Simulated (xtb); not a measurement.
xtb input (GFN1-xTB):

```bash
xtb mol.xyz --gfn 1 --sp --chrg 0 --uhf 1
```
mol.xyz:
```
10

N     -0.00604726     0.07245881     1.41596088
C      0.00611832     0.05420329    -1.33253835
C      0.00075354     1.15688179     0.73845087
C     -0.00725914    -1.10497655     0.76438931
C     -0.00124318    -1.14569099    -0.61962459
C      0.00728081     1.26242812    -0.64570663
H      0.01090499     0.04443784    -2.41599051
H     -0.01307795    -2.00605563     1.36507020
H     -0.00227616    -2.09704255    -1.13399480
H      0.01287787     2.21437463    -1.15663470
```

Output:

```
-----------------------------------------------------------
     |                   =====================                   |
     |                           x T B                           |
     |                   =====================                   |
     |                         S. Grimme                         |
     |          Mulliken Center for Theoretical Chemistry        |
     |                    University of Bonn                     |
      -----------------------------------------------------------

   xtb is free software: you can redistribute it and/or modify it under
   the terms of the GNU Lesser General Public License as published by
   the Free Software Foundation, either version 3 of the License, or
   (at your option) any later version.

   xtb is distributed in the hope that it will be useful,
   but WITHOUT ANY WARRANTY; without even the implied warranty of
   MERCHANTABILITY or FITNESS FOR A PARTICULAR PURPOSE.  See the
   GNU Lesser General Public License for more details.

   Cite this work as:
   * C. Bannwarth, E. Caldeweyher, S. Ehlert, A. Hansen, P. Pracht,
     J. Seibert, S. Spicher, S. Grimme, WIREs Comput. Mol. Sci., 2020, 11,
     e01493. DOI: 10.1002/wcms.1493

   for GFN2-xTB:
   * C. Bannwarth, S. Ehlert and S. Grimme., J. Chem. Theory Comput., 2019,
     15, 1652-1671. DOI: 10.1021/acs.jctc.8b01176
   for GFN1-xTB:
   * S. Grimme, C. Bannwarth, P. Shushkov, J. Chem. Theory Comput., 2017,
     13, 1989-2009. DOI: 10.1021/acs.jctc.7b00118
   for GFN0-xTB:
   * P. Pracht, E. Caldeweyher, S. Ehlert, S. Grimme, ChemRxiv, 2019, preprint.
     DOI: 10.26434/chemrxiv.8326202.v1
   for GFN-FF:
   * S. Spicher and S. Grimme, Angew. Chem. Int. Ed., 2020, 59, 15665-15673.
     DOI: 10.1002/anie.202004239

   for ALPB and GBSA implicit solvation:
   * S. Ehlert, M. Stahn, S. Spicher, S. Grimme, J. Chem. Theory Comput.,
     2021, 17, 4250-4261. DOI: 10.1021/acs.jctc.1c00471

   for ddCOSMO and CPCM-X implicit solvation:
   * M. Stahn, S. Ehlert, S. Grimme, J. Phys. Chem. A,
     2023, XX, XXXX-XXXX. DOI: 10.1021/acs.jpca.3c04382

   for DFT-D4:
   * E. Caldeweyher, C. Bannwarth and S. Grimme, J. Chem. Phys., 2017,
     147, 034112. DOI: 10.1063/1.4993215
   * E. Caldeweyher, S. Ehlert, A. Hansen, H. Neugebauer, S. Spicher,
     C. Bannwarth and S. Grimme, J. Chem. Phys., 2019, 150, 154122.
     DOI: 10.1063/1.5090222
   * E. Caldeweyher, J.-M. Mewes, S. Ehlert and S. Grimme, Phys. Chem. Chem. Phys.
     2020, 22, 8499-8512. DOI: 10.1039/D0CP00502A

   for sTDA-xTB:
   * S. Grimme and C. Bannwarth, J. Chem. Phys., 2016, 145, 054103.
     DOI: 10.1063/1.4959605

   in the mass-spec context:
   * V. Asgeirsson, C. Bauer and S. Grimme, Chem. Sci., 2017, 8, 4879.
[...]
 iterations                     ...        0 min,  0.003 sec ( 29.339%)
 molecular gradient             ...        0 min,  0.004 sec ( 42.217%)
 printout                       ...        0 min,  0.000 sec (  2.385%)

         :::::::::::::::::::::::::::::::::::::::::::::::::::::
         ::                     SUMMARY                     ::
         :::::::::::::::::::::::::::::::::::::::::::::::::::::
         :: total energy             -15.791681686890 Eh    ::
         :: gradient norm              0.021000720056 Eh/a0 ::
         :: HOMO-LUMO gap              1.754411573269 eV    ::
         ::.................................................::
         :: SCC energy               -16.046808607934 Eh    ::
         :: -> electrostatic           0.011755189830 Eh    ::
         :: repulsion energy           0.258928530265 Eh    ::
         :: dispersion energy         -0.003801609221 Eh    ::
         :: halogen bond corr.         0.000000000000 Eh    ::
         :: add. restraining           0.000000000000 Eh    ::
         :: total charge              -0.000000000000 e     ::
         :::::::::::::::::::::::::::::::::::::::::::::::::::::

           -------------------------------------------------
          |                Property Printout                |
           -------------------------------------------------

    * Orbital Energies and Occupations

         #    Occupation            Energy/Eh            Energy/eV
      -------------------------------------------------------------
         1        2.0000           -0.7615605             -20.7231
       ...           ...                  ...                  ...
         3        2.0000           -0.6506752             -17.7058
         4        2.0000           -0.6262615             -17.0414
         5        2.0000           -0.6154893             -16.7483
         6        2.0000           -0.5805070             -15.7964
         7        2.0000           -0.5512595             -15.0005
         8        2.0000           -0.5428328             -14.7712
         9        2.0000           -0.5275024             -14.3541
        10        2.0000           -0.5186937             -14.1144
        11        2.0000           -0.5048035             -13.7364
        12        2.0000           -0.4604473             -12.5294
        13        2.0000           -0.4426840             -12.0460
        14        2.0000           -0.4358672             -11.8605
        15        1.0000           -0.3463947              -9.4259 (HOMO)
        16                         -0.2819213              -7.6715 (LUMO)
Note: The following floating-point exceptions are signalling: IEEE_DENORMAL
normal termination of xtb
        17                         -0.2599906              -7.0747
        18                         -0.1442944              -3.9264
        19                         -0.1106487              -3.0109
        20                         -0.1077632              -2.9324
        21                         -0.0952036              -2.5906
        22                         -0.0806733              -2.1952
        23                          0.2064249               5.6171
        24                          0.2149194               5.8483
        25                          0.2202474               5.9932
        26                          0.2863895               7.7931
       ...                                ...                  ...
        32                          0.6690859              18.2068
      -------------------------------------------------------------
                  HL-Gap            0.0644734 Eh            1.7544 eV
             Fermi-level           -0.3526445 Eh           -9.5959 eV

  Mulliken/CM5 charges         n(s)   n(p)   n(d)
     1N    -0.27435 -0.46335   1.525  3.749  0.000
     2C     0.00123 -0.05190   1.066  2.932  0.000
     3C     0.07665  0.15993   1.150  2.773  0.000
     4C     0.14501  0.16640   1.032  2.823  0.000
     5C    -0.05588 -0.10579   1.060  2.996  0.000
     6C    -0.02979 -0.07670   1.066  2.964  0.000
     7H     0.03660  0.09257   0.963  0.000  0.000
     8H     0.02869  0.09416   0.971  0.000  0.000
     9H     0.03958  0.09609   0.960  0.000  0.000
    10H     0.03226  0.08859   0.968  0.000  0.000

Wiberg/Mayer (AO) data.
largest (>0.10) Wiberg bond orders for each atom

 ---------------------------------------------------------------------------
     #   Z sym  total        # sym  WBO       # sym  WBO       # sym  WBO
 ---------------------------------------------------------------------------
     1   7 N    3.185 --     3 C    1.701     4 C    1.306     2 C    0.116
     2   6 C    3.993 --     6 C    1.451     5 C    1.409     7 H    0.967
                             1 N    0.116
     3   6 C    3.357 --     1 N    1.701     6 C    1.410     5 C    0.110
     4   6 C    3.959 --     5 C    1.478     1 N    1.306     8 H    0.973
                             6 C    0.130
     5   6 C    3.995 --     4 C    1.478     2 C    1.409     9 H    0.968
                             3 C    0.110
     6   6 C    3.990 --     2 C    1.451     3 C    1.410    10 H    0.973
                             4 C    0.130
     7   1 H    1.003 --     2 C    0.967
     8   1 H    1.013 --     4 C    0.973
     9   1 H    1.002 --     5 C    0.968
    10   1 H    1.013 --     6 C    0.973
 ---------------------------------------------------------------------------

Topologies differ in total number of bonds
Writing topology from bond orders to xtbtopo.mol

 dipole moment from electron density (au)
     X       Y       Z
   0.0026  -0.4595  -0.9485  total (Debye):    2.679

           -------------------------------------------------
          | TOTAL ENERGY              -15.791681686890 Eh   |
          | GRADIENT NORM               0.021000720056 Eh/α |
          | HOMO-LUMO GAP               1.754411573269 eV   |
           -------------------------------------------------

------------------------------------------------------------------------
------------------------------------------------------------------------
 total:
 SCF:
```
